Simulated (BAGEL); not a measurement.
# HNO (SMILES N=O): HF/3-21G (density fitting with cc-pvqz-jkfit)

What is the vertical electron affinity of HNO at HF/3-21G (density fitting with cc-pvqz-jkfit)? 

The calculation is run with BAGEL 1.2.2.

**What was measured.**

From NIST CCCBDB, for the gas: dipole moment 1.67 D.

The results are compared with them further down.

**1. The system as given**

HNO has 3 atoms, charge 0, and is taken as a singlet. As SMILES, `N=O`. The shape is that of a PBE0-D4/def2-TZVP optimisation.

Bond lengths: N1–O2 1.190 Å, N1–H3 1.063 Å. Angles: O2–N1–H3 108.9°.

**2. A single-point energy at HF/3-21G (density fitting with cc-pvqz-jkfit)**

The input, job.json:

```json
{ "bagel": [

{
  "title": "molecule",
  "basis": "3-21g",
  "df_basis": "cc-pvqz-jkfit",
  "angstrom": "true",
  "geometry": [
    { "atom": "N", "xyz": [      -0.283700,       0.312790,      -0.117160 ] },
    { "atom": "O", "xyz": [       0.755300,       0.397200,       0.456500 ] },
    { "atom": "H", "xyz": [      -0.471600,      -0.709980,      -0.339350 ] }
  ]
},

{
  "title": "hf"
},

{
  "title": "print",
  "file": "orbitals.molden",
  "orbitals": "true"
}

]}
```

Command:

```console
BAGEL_NUM_THREADS=1 BAGEL job.json > job.out
```

The program printed:

```text
* using 1 threads per process

  ===============================================================
  ===============================================================

  *** Geometry ***

  { "atom" : "N", "xyz" : [     -0.536115,      0.591087,     -0.221400 ] },
  { "atom" : "O", "xyz" : [      1.427310,      0.750599,      0.862660 ] },
  { "atom" : "H", "xyz" : [     -0.891195,     -1.341668,     -0.641279 ] },

  Number of auxiliary basis functions:      263

  Since a DF basis is specified, we compute 2- and 3-index integrals:
    o Being stored without compression. Storage requirement is 0.001 GB

  Number of basis functions:       20
  Number of electrons      :       16

    * METHOD: MOLECULE                             0.04

  *** RHF ***

  === Nuclear Repulsion ===
    30.6971917102

      * DIIS with orbital gradients will be used.

  === RHF iteration (3-21g) ===
      0       -128.99510202          0.03529494           0.00
      1       -129.01571941          0.02926931           0.00
      2       -129.03618310          0.00264207           0.00
      3       -129.03674818          0.00096970           0.00
      4       -129.03682569          0.00039588           0.00
      5       -129.03684231          0.00013748           0.00
      6       -129.03684402          0.00003196           0.00
      7       -129.03684414          0.00000662           0.00
      8       -129.03684415          0.00000416           0.00
      9       -129.03684415          0.00000107           0.00
     10       -129.03684415          0.00000013           0.00
     11       -129.03684415          0.00000004           0.00
     12       -129.03684415          0.00000002           0.00
     13       -129.03684415          0.00000000           0.00
    * SCF iteration converged.

    * Permanent dipole moment:
           (    0.337246,     0.723660,     0.268057) a.u.

    * METHOD: HF                                   0.05

    * METHOD: PRINT                                0.00

  ===============================================================
```

It took 0.22 s on 1 thread of Arm Neoverse V1, shared host.

**3. The doublet anion**

The input, hf.json:

```json
{ "bagel" : [

{
  "title" : "molecule",
  "basis" : "3-21g",
  "df_basis" : "cc-pvqz-jkfit",
  "angstrom" : true,
  "geometry" : [
    { "atom" : "N", "xyz" : [      -0.283700,       0.312790,      -0.117160 ] },
    { "atom" : "O", "xyz" : [       0.755300,       0.397200,       0.456500 ] },
    { "atom" : "H", "xyz" : [      -0.471600,      -0.709980,      -0.339350 ] }
  ]
},

{
  "title" : "uhf",
  "charge" : -1,
  "nopen" : 1
},

{
  "title" : "print",
  "file" : "orbitals.molden",
  "orbitals" : true
}

]}
```

Command:

```console
BAGEL_NUM_THREADS=1 BAGEL hf.json > hf.out
```

The program printed:

```text
* using 1 threads per process

  ===============================================================
  ===============================================================

  *** Geometry ***

  { "atom" : "N", "xyz" : [     -0.536115,      0.591087,     -0.221400 ] },
  { "atom" : "O", "xyz" : [      1.427310,      0.750599,      0.862660 ] },
  { "atom" : "H", "xyz" : [     -0.891195,     -1.341668,     -0.641279 ] },

  Number of auxiliary basis functions:      263

  Since a DF basis is specified, we compute 2- and 3-index integrals:
    o Being stored without compression. Storage requirement is 0.001 GB

  Number of basis functions:       20
  Number of electrons      :       16

    * METHOD: MOLECULE                             0.04

  *** Open-shell HF ***

  === Nuclear Repulsion ===
    30.6971917102

      * DIIS with orbital gradients will be used.

  === UHF iteration (3-21g) ===
      0       -128.88767725          0.08936711           0.00
      1       -128.95971349          0.03856793           0.00
      2       -128.97100585          0.01979705           0.00
      3       -128.97444105          0.00320739           0.00
      4       -128.97467032          0.00149299           0.00
      5       -128.97484837          0.00091196           0.00
      6       -128.97493834          0.00026371           0.00
      7       -128.97494724          0.00005075           0.00
      8       -128.97494803          0.00000623           0.00
      9       -128.97494816          0.00000294           0.00
     10       -128.97494826          0.00000130           0.00
     11       -128.97494829          0.00000085           0.00
     12       -128.97494833          0.00000060           0.00
     13       -128.97494835          0.00000030           0.00
     14       -128.97494836          0.00000009           0.00
     15       -128.97494836          0.00000002           0.00
     16       -128.97494836          0.00000001           0.00
    * SCF iteration converged.

    * S^2 (UHF) is 0.7595

    * Permanent dipole moment:
           (   -0.012156,     0.353971,     0.035018) a.u.

    * METHOD: UHF                                  0.09

    * METHOD: PRINT                                0.00

  ===============================================================
```

Wall time 0.24 s (1 thread of Arm Neoverse V1, shared host).

**4. What came out**

At HF/3-21G (density fitting with cc-pvqz-jkfit):

| quantity | value |
| --- | --- |
| singlet HNO: total energy | -129.03684 Eh |
| singlet HNO: dipole moment | 2.14 D |
| singlet HNO: HOMO energy | -11.20 eV |
| singlet HNO: LUMO energy | 2.99 eV |
| singlet HNO: HOMO–LUMO gap | 14.19 eV |
| doublet anion: total energy | -128.97495 Eh |
| doublet anion: ⟨S²⟩ | 0.759 |
| vertical electron affinity (to the doublet anion) | -1.684 eV |

In words: The anion lies 1.68 eV (163 kJ/mol) above the neutral: the electron isn't bound at this level, and such a value depends on the basis. Without diffuse functions anions come out too high. Hartree–Fock misses the correlation that binds many anions. At HF/3-21G: Experiment gives 1.67 D for the dipole moment (NIST CCCBDB), so the computed value is 0.47 D (28 %) too high.
